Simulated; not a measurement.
# MgS (triplet): correlated methods under varied settings

What do other methods, bases and active spaces give for MgS (triplet) at this geometry, and how long do they take?

Method: the settings change from run to run; program: unnamed code, Gaussian basis.

## Step 1: What is computed

The geometry is a PBE0/def2-TZVP stationary point (not a proven minimum). 

2 atoms, charge 0, spin multiplicity 3.

Atoms are counted from 1 here; the program's logs count them from 0.

Bond lengths: S1–Mg2 2.340 Å.

## Step 2: CASCI(4,7)/6-31G

File in.yaml:

```yaml
crystal:
  periodic: [false, false, false]
  atoms:
    - {symbol: S, position_ang: [0.000000, 0.000000, 0.000000]}
    - {symbol: Mg, position_ang: [0.000000, 0.000000, 2.340400]}
basis:
  gaussian: {orbitals: 6-31G, fitting: {mean_field: def2-universal-jkfit}}
magnetization: {spin_polarized: false, initial_magnetization: 2}
correlation: {active_space: {window: {electrons: 4, orbitals: 7}, fixed_orbitals: true, states: [{multiplicity: 3, weights: [1, 0.5, 1]}, {multiplicity: 5, weights: [1]}]}}
scf: {lower_state_search: light}
output: {forces: true}
```

Started as:

```bash
dft run in.yaml --threads 1 --pin off --events-out ev --progress --plain --max-ram 2393MiB
```

The program printed:

```text
Functional definition: HF
  name "HF"
  cite "Fock, Z. Phys. 61, 126 (1930) doi:10.1007/BF01340294"
  parent pbe
  exchange = exact_x
  correlation = 0
240 factors; integrals over basis functions are off by at most 1.6e-2 eV
mean field evaluation 1: about -16247.2861 eV, gradient 6.8e0 eV
mean field evaluation 2: about -16247.7641 eV, gradient 2.5e0 eV
mean field evaluation 4: about -16247.9198 eV, gradient 3.2e-1 eV
mean field evaluation 8: about -16247.8629 eV, gradient 2.8e0 eV
mean field evaluation 16: about -16247.8239 eV, gradient 9.2e-1 eV
mean field -16247.92241049 eV, -597.1001353483 hartree, gradient 1.1e-6 eV, S^2 2.000000; 6 other end points of the search recorded, 0 dependent functions left out
reference -16247.92241049 eV, -597.1001353483 hartree; 15, 13 occupied and 11, 13 virtual orbitals, 240 factors
state -16247.95250012 eV, -597.1012411216 hartree
state -16247.91329220 eV, -597.0998002570 hartree
state -16244.63569040 eV, -596.9793506128 hartree
state -16242.92891280 eV, -596.9166276926 hartree
the calculation of the forces begins
Total energy: -16245.56392840 eV, -597.0134627301 hartree
Atom 0 at     0.000000     0.000000     0.000000 Å, force     0.000000    -0.000000    -1.867106 eV/Å
Atom 1 at     0.000000     0.000000     2.340400 Å, force    -0.000000     0.000000     1.867106 eV/Å
Dipole moment:    -0.000000    -0.000000     0.063138 e Å
```

It took 0.27 s on 1 thread of Arm Neoverse V2, shared host.

From the report: 108 determinants; active occupations 1.31, 1.16, 1.15, 0.33, 0.03, 0.03, 0.00.

## Step 3: MP2 on UHF/6-31G

File in.yaml:

```yaml
crystal:
  periodic: [false, false, false]
  atoms:
    - {symbol: S, position_ang: [0.000000, 0.000000, 0.000000]}
    - {symbol: Mg, position_ang: [0.000000, 0.000000, 2.340400]}
basis:
  gaussian: {orbitals: 6-31G}
magnetization: {spin_polarized: true, initial_magnetization: 2}
correlation: {method: mp2, electrons: outside_noble_gas}
output: {forces: true}
```

The command is unchanged.

The program printed, cut to the lines that bear on the results:

```text
Functional definition: HF
  name "HF"
  cite "Fock, Z. Phys. 61, 126 (1930) doi:10.1007/BF01340294"
  parent pbe
[...]
273 factors; integrals over basis functions are off by at most 1.0e-4 eV
[...]
mean field -16247.95436331 eV, -597.1013095928 hartree, gradient 2.7e-6 eV, S^2 2.006959; 6 other end points of the search recorded, 0 dependent functions left out
10 core orbitals not correlated: weight in the atoms' cores, before any rotation towards them, 1.000 or more for the frozen orbitals, at most 0.000 for the correlated occupied ones
reference -16247.95436331 eV, -597.1013095928 hartree; 5, 3 occupied and 11, 13 virtual orbitals, 273 factors
second order -1.06190875 eV of doubles, -0.00000000 eV of singles
[...]
Total energy: -16249.01627206 eV, -597.1403340195 hartree
Atom 0 at     0.000000     0.000000     0.000000 Å, force     0.000000    -0.000000    -0.878500 eV/Å
Atom 1 at     0.000000     0.000000     2.340400 Å, force     0.000000    -0.000000     0.878500 eV/Å
Dipole moment:     0.000000     0.000000     0.719168 e Å
```

Run time: 0.42 s. Hardware: 1 thread of Arm Neoverse V2, shared host.

From the report: ⟨S²⟩ of the determinant 2.007 (pure triplet: 2.00).

## Step 4: MP2 on ROHF/6-31G

File in.yaml:

```yaml
crystal:
  periodic: [false, false, false]
  atoms:
    - {symbol: S, position_ang: [0.000000, 0.000000, 0.000000]}
    - {symbol: Mg, position_ang: [0.000000, 0.000000, 2.340400]}
basis:
  gaussian: {orbitals: 6-31G}
magnetization: {spin_polarized: false, initial_magnetization: 2}
correlation: {method: mp2, electrons: valence}
```

Same command.

The program printed, cut to the lines that bear on the results:

```text
Functional definition: HF
  name "HF"
  cite "Fock, Z. Phys. 61, 126 (1930) doi:10.1007/BF01340294"
  parent pbe
[...]
273 factors; integrals over basis functions are off by at most 1.0e-4 eV
[...]
mean field -16247.92259188 eV, -597.1001420139 hartree, gradient 5.0e-6 eV, S^2 2.000000; 6 other end points of the search recorded, 0 dependent functions left out
[...]
6 core orbitals not correlated: weight in the atoms' cores, before any rotation towards them, 1.000 or more for the frozen orbitals, at most 0.000 for the correlated occupied ones
reference -16247.92259188 eV, -597.1001420139 hartree; 9, 7 occupied and 11, 13 virtual orbitals, 273 factors
second order -1.14369803 eV of doubles, -0.01507728 eV of singles
Total energy: -16249.08136719 eV, -597.1427262212 hartree
```

It took 0.36 s on 1 thread of Arm Neoverse V2, shared host.

## Step 5: CCSDT on ROHF/def2-mTZVP

in.yaml, as its differences from that of step 4:

```diff
@@ -6,4 +6,4 @@
 basis:
-  gaussian: {orbitals: 6-31G}
+  gaussian: {orbitals: def2-mTZVP}
 magnetization: {spin_polarized: false, initial_magnetization: 2}
-correlation: {method: mp2, electrons: valence}
+correlation: {method: ccsdt, electrons: outside_noble_gas, diis_vectors: 12}
```

Same command.

The program printed, cut to the lines that bear on the results:

```text
Functional definition: HF
  name "HF"
  cite "Fock, Z. Phys. 61, 126 (1930) doi:10.1007/BF01340294"
  parent pbe
[...]
559 factors; integrals over basis functions are off by at most 2.0e-7 eV
[...]
mean field -16248.86988391 eV, -597.1349543542 hartree, gradient 1.7e-6 eV, S^2 2.000000; 6 other end points of the search recorded, 0 dependent functions left out
[...]
determinant -16248.86988391 eV, -597.1349543542 hartree, with singles and doubles -16252.53953580 eV, -597.2698115739 hartree
determinant -16247.54461599 eV, -597.0862516564 hartree, with singles and doubles -16251.17409943 eV, -597.2196327126 hartree
determinant -16246.38070320 eV, -597.0434786504 hartree, with singles and doubles -16250.05007000 eV, -597.1783253931 hartree
10 core orbitals not correlated: weight in the atoms' cores, before any rotation towards them, 1.000 or more for the frozen orbitals, at most 0.000 for the correlated occupied ones
reference -16248.86988391 eV, -597.1349543542 hartree; 5, 3 occupied and 21, 23 virtual orbitals, 559 factors
second order -3.10684931 eV of doubles, -0.07140190 eV of singles
cycle   1  -3.54094097 eV  change   -3.6e-1 eV  update   5.3e-2
[...]
cycle  14  -3.77798716 eV  change    8.8e-7 eV  update   6.9e-7
Total energy: -16252.64787107 eV, -597.2737928215 hartree
```

It took 2.3 s on 1 thread of Arm Neoverse V2, shared host.

From the report: correlation -3.7780 eV; T1 0.027; largest double amplitude 0.04.

## Step 6: BCCD on UHF/STO-3G

File in.yaml:

```yaml
crystal:
  periodic: [false, false, false]
  atoms:
    - {symbol: S, position_ang: [0.000000, 0.000000, 0.000000]}
    - {symbol: Mg, position_ang: [0.000000, 0.000000, 2.340400]}
basis:
  gaussian: {orbitals: STO-3G}
magnetization: {spin_polarized: true, initial_magnetization: 2}
hamiltonian: {pseudopotentials: {relativity: scalar}}
correlation: {method: bccd, electrons: outside_noble_gas}
accuracy: high
scf: {lower_state_search: off}
```

Same command.

The program printed, cut to the lines that bear on the results:

```text
Functional definition: HF
  name "HF"
  cite "Fock, Z. Phys. 61, 126 (1930) doi:10.1007/BF01340294"
  parent pbe
[...]
292 factors; integrals over basis functions are off by at most 2.3e-8 eV
[...]
mean field -16089.72787079 eV, -591.2865932423 hartree, gradient 1.0e-8 eV, S^2 2.015180; 0 other end points of the search recorded, 0 dependent functions left out
10 core orbitals not correlated: weight in the atoms' cores, before any rotation towards them, 1.000 or more for the frozen orbitals, at most 0.000 for the correlated occupied ones
reference -16089.72787079 eV, -591.2865932423 hartree; 5, 3 occupied and 3, 5 virtual orbitals, 292 factors
second order -0.31491197 eV of doubles, -0.00000000 eV of singles
cycle   1  -0.41179051 eV  change   -9.7e-2 eV  update   4.4e-2
[...]
cycle  21  -0.51182523 eV  change  -2.8e-10 eV  update  7.9e-10
Total energy: -16090.23969602 eV, -591.3054024725 hartree
Relativity: scalar
Checks for a lower state left out: stability, starts, cluster_reference, orbital_swaps, neighbouring_geometries, increment
```

It took 0.33 s on 1 thread of Arm Neoverse V2, shared host.

From the report: ⟨S²⟩ of the determinant 2.015 (pure triplet: 2.00); correlation -0.5118 eV; largest double amplitude 0.08.

## Step 7: CCSD(T) on UHF/6-31G*

File in.yaml:

```yaml
crystal:
  periodic: [false, false, false]
  atoms:
    - {symbol: S, position_ang: [0.000000, 0.000000, 0.000000]}
    - {symbol: Mg, position_ang: [0.000000, 0.000000, 2.340400]}
basis:
  gaussian: {orbitals: "6-31G*", point_charges: [{charge: -1.00, position_ang: [3.517, 0.530, -0.362]}]}
magnetization: {spin_polarized: true, initial_magnetization: 2}
correlation: {method: ccsd_t, electrons: outside_noble_gas}
```

Launched as before.

The program printed, cut to the lines that bear on the results:

```text
Functional definition: HF
  name "HF"
  cite "Fock, Z. Phys. 61, 126 (1930) doi:10.1007/BF01340294"
  parent pbe
[...]
303 factors; integrals over basis functions are off by at most 4.5e-4 eV
[...]
mean field -16248.56477285 eV, -597.1237417296 hartree, gradient 2.9e-6 eV, S^2 2.011145; 13 other end points of the search recorded, 0 dependent functions left out
determinant -16248.56477285 eV, -597.1237417296 hartree, with singles and doubles -16252.10117785 eV, -597.2537022162 hartree
determinant -16248.28165195 eV, -597.1133372282 hartree, with singles and doubles -16251.83894339 eV, -597.2440652774 hartree
determinant -16247.01195510 eV, -597.0666767296 hartree, with singles and doubles -16250.52542886 eV, -597.1957945088 hartree
determinant -16246.46052221 eV, -597.0464119448 hartree, with singles and doubles -16250.11626365 eV, -597.1807579649 hartree
[...]
determinant -16245.21726104 eV, -597.0007229395 hartree, with singles and doubles -16248.88915629 eV, -597.1356626012 hartree
determinant -16245.19128622 eV, -596.9997683823 hartree, with singles and doubles -16248.86103611 eV, -597.1346292034 hartree
determinant -16248.56477285 eV, -597.1237417296 hartree, with singles and doubles -16252.10240713 eV, -597.2537473913 hartree
determinant -16248.28165195 eV, -597.1133372282 hartree, with singles and doubles -16251.84024232 eV, -597.2441130125 hartree
10 core orbitals not correlated: weight in the atoms' cores, before any rotation towards them, 1.000 or more for the frozen orbitals, at most 0.000 for the correlated occupied ones
reference -16248.56477285 eV, -597.1237417296 hartree; 5, 3 occupied and 23, 25 virtual orbitals, 303 factors
second order -3.00530924 eV of doubles, -0.00000000 eV of singles
cycle   1  -3.53763561 eV  change   -1.3e-6 eV  update   2.1e-6
perturbative correction -0.11193661 eV, -0.0041135944 hartree
Total energy: -16252.21434507 eV, -597.2578610349 hartree
```

Run time: 2.5 s. Hardware: 1 thread of Arm Neoverse V2, shared host.

From the report: ⟨S²⟩ of the determinant 2.011 (pure triplet: 2.00); correlation -3.6496 eV; T1 0.024; largest double amplitude 0.04.

## Step 8: NEVPT2(16,10)/6-31G

File in.yaml:

```yaml
crystal:
  periodic: [false, false, false]
  atoms:
    - {symbol: S, position_ang: [0.000000, 0.000000, 0.000000]}
    - {symbol: Mg, position_ang: [0.000000, 0.000000, 2.340400]}
basis:
  gaussian: {orbitals: 6-31G}
magnetization: {spin_polarized: false, initial_magnetization: 2}
correlation: {method: sc_nevpt2, electrons: valence, active_space: {window: {electrons: 16, orbitals: 10}, states: [{multiplicity: 3, weights: [0.5, 1]}, {multiplicity: 5, weights: [1]}]}}
output: {forces: true}
```

Launched as before.

The program printed, cut to the lines that bear on the results:

```text
Functional definition: HF
  name "HF"
  cite "Fock, Z. Phys. 61, 126 (1930) doi:10.1007/BF01340294"
  parent pbe
[...]
493 factors; integrals over basis functions are off by at most 2.0e-7 eV
[...]
mean field -16247.92269497 eV, -597.1001458025 hartree, gradient 4.6e-6 eV, S^2 2.000000; 6 other end points of the search recorded, 0 dependent functions left out
reference -16247.92269497 eV, -597.1001458025 hartree; 15, 13 occupied and 11, 13 virtual orbitals, 493 factors
state -16247.80325290 eV, -597.0957563876 hartree
state -16247.74054463 eV, -597.0934519010 hartree
state -16247.80325290 eV, -597.0957563876 hartree; corrected -16248.81186289 eV, -597.1328221208 hartree
state -16247.74054463 eV, -597.0934519010 hartree; corrected -16248.75210890 eV, -597.1306262021 hartree
state -16244.02570755 eV, -596.9569341562 hartree
state -16244.02570755 eV, -596.9569341562 hartree; corrected -16244.83805208 eV, -596.9867872672 hartree
[...]
Total energy: -16247.19843697 eV, -597.0735298119 hartree
Atom 0 at     0.000000     0.000000     0.000000 Å, force    -0.000000     0.000000    -1.718755 eV/Å
Atom 1 at     0.000000     0.000000     2.340400 Å, force    -0.000000    -0.000000     1.718755 eV/Å
Dipole moment:    -0.000000    -0.000000     0.152246 e Å
```

Run time: 3.4 s. Hardware: 1 thread of Arm Neoverse V2, shared host.

From the report: 460 determinants; active occupations 2.00, 2.00, 2.00, 2.00, 2.00, 1.98, 1.40, 1.20, 1.01, 0.41.

## Step 9: CCSDT on UHF/6-31G

File in.yaml:

```yaml
crystal:
  periodic: [false, false, false]
  atoms:
    - {symbol: S, position_ang: [0.000000, 0.000000, 0.000000]}
    - {symbol: Mg, position_ang: [0.000000, 0.000000, 2.340400]}
basis:
  gaussian: {orbitals: 6-31G, fitting: {mean_field: def2-universal-jkfit}}
magnetization: {spin_polarized: true, initial_magnetization: 2}
correlation: {method: ccsdt, electrons: outside_noble_gas}
scf: {lower_state_search: light}
```

Launched as before.

The program printed, cut to the lines that bear on the results:

```text
Functional definition: HF
  name "HF"
  cite "Fock, Z. Phys. 61, 126 (1930) doi:10.1007/BF01340294"
  parent pbe
[...]
240 factors; integrals over basis functions are off by at most 1.6e-2 eV
[...]
mean field -16247.95418319 eV, -597.1013029732 hartree, gradient 1.8e-6 eV, S^2 2.006959; 9 other end points of the search recorded, 0 dependent functions left out
determinant -16247.95418319 eV, -597.1013029732 hartree, with singles and doubles -16249.30129287 eV, -597.1508083409 hartree
determinant -16246.73578375 eV, -597.0565276199 hartree, with singles and doubles -16248.03438731 eV, -597.1042504205 hartree
determinant -16245.32847189 eV, -597.0048098627 hartree, with singles and doubles -16246.94240792 eV, -597.0641209180 hartree
determinant -16244.76623567 eV, -596.9841480628 hartree, with singles and doubles -16246.24182968 eV, -597.0383751424 hartree
determinant -16244.58822396 eV, -596.9776062533 hartree, with singles and doubles -16246.07852567 eV, -597.0323738309 hartree
10 core orbitals not correlated: weight in the atoms' cores, before any rotation towards them, 1.000 or more for the frozen orbitals, at most 0.000 for the correlated occupied ones
reference -16247.95418319 eV, -597.1013029732 hartree; 5, 3 occupied and 11, 13 virtual orbitals, 240 factors
second order -1.06185800 eV of doubles, -0.00000000 eV of singles
cycle   1  -1.22674864 eV  change   -1.6e-1 eV  update   6.0e-2
[...]
cycle  18  -1.39393291 eV  change    1.2e-7 eV  update   6.3e-7
Total energy: -16249.34811609 eV, -597.1525290627 hartree
```

It took 1.5 s on 1 thread of Arm Neoverse V2, shared host.

From the report: ⟨S²⟩ of the determinant 2.007 (pure triplet: 2.00); correlation -1.3939 eV; T1 0.024; largest double amplitude 0.05.

## Step 10: NEVPT2(6,4)/6-31G

File in.yaml:

```yaml
crystal:
  periodic: [false, false, false]
  atoms:
    - {symbol: S, position_ang: [0.000000, 0.000000, 0.000000]}
    - {symbol: Mg, position_ang: [0.000000, 0.000000, 2.340400]}
basis:
  gaussian: {orbitals: 6-31G, fitting: {mean_field: def2-universal-jkfit}}
magnetization: {spin_polarized: false, initial_magnetization: 2}
correlation: {method: sc_nevpt2, electrons: outside_noble_gas, active_space: {window: {electrons: 6, orbitals: 4}}}
accuracy: high
```

The command is unchanged.

The program printed, cut to the lines that bear on the results:

```text
Functional definition: HF
  name "HF"
  cite "Fock, Z. Phys. 61, 126 (1930) doi:10.1007/BF01340294"
  parent pbe
[...]
240 factors; integrals over basis functions are off by at most 1.6e-2 eV
[...]
mean field -16247.92241049 eV, -597.1001353482 hartree, gradient 1.4e-8 eV, S^2 2.000000; 6 other end points of the search recorded, 0 dependent functions left out
reference -16247.92241049 eV, -597.1001353482 hartree; 15, 13 occupied and 11, 13 virtual orbitals, 240 factors
state -16247.92241049 eV, -597.1001353482 hartree
state -16247.92241049 eV, -597.1001353482 hartree; corrected -16248.88289501 eV, -597.1354325031 hartree
WARN: 2 active orbitals are nearly empty or full. The corrections depend on them more than the energy does, and are more stable in an active space without them
Total energy: -16248.88289501 eV, -597.1354325031 hartree
```

Run time: 0.42 s. Hardware: 1 thread of Arm Neoverse V2, shared host.

From the report: 4 determinants; active occupations 2.00, 2.00, 1.00, 1.00. The report marks this result as in doubt.

## Step 11: All runs side by side

Where basis and cores are those of an earlier FCI/6-31G run (-16249.3473 eV), and the state is the same kind, the miss against it is given. † marks a result that the program doubts.

```
                                        level         correlated  functions  energy (eV)  from FCI (meV)    time
    CASCI(4,7)/6-31G (mean of several states)                            26  -16245.5639                  0.27 s
                             MP2 on UHF/6-31G  outside noble gas         26  -16249.0163           331.0  0.42 s
                            MP2 on ROHF/6-31G            valence         26  -16249.0814                  0.36 s
                     CCSDT on ROHF/def2-mTZVP  outside noble gas         36  -16252.6479                   2.3 s
          BCCD on UHF/STO-3G (relativity set)  outside noble gas         18  -16090.2397                  0.33 s
CCSD(T) on UHF/6-31G* (beside a point charge)  outside noble gas         38  -16252.2143                   2.5 s
 NEVPT2(16,10)/6-31G (mean of several states)            valence         26  -16247.1984                   3.4 s
                           CCSDT on UHF/6-31G  outside noble gas         26  -16249.3481            -0.8   1.5 s
                          NEVPT2(6,4)/6-31G †  outside noble gas         26  -16248.8829           464.4  0.42 s
```

## Step 12: What came out

| quantity | value |
| --- | --- |
| runs | 9 |
| quickest | CASCI(4,7)/6-31G (mean of several states), 0.27 s |
| slowest | NEVPT2(16,10)/6-31G (mean of several states), 3.4 s |
| nearest to FCI | CCSDT on UHF/6-31G (-0.8 meV) |

In words: Total energies in different bases or with other cores can't be set against each other. NEVPT2(16,10)/6-31G (mean of several states) took 13 times as long as CASCI(4,7)/6-31G (mean of several states). Among the comparable runs the misses span -1 to +464 meV.
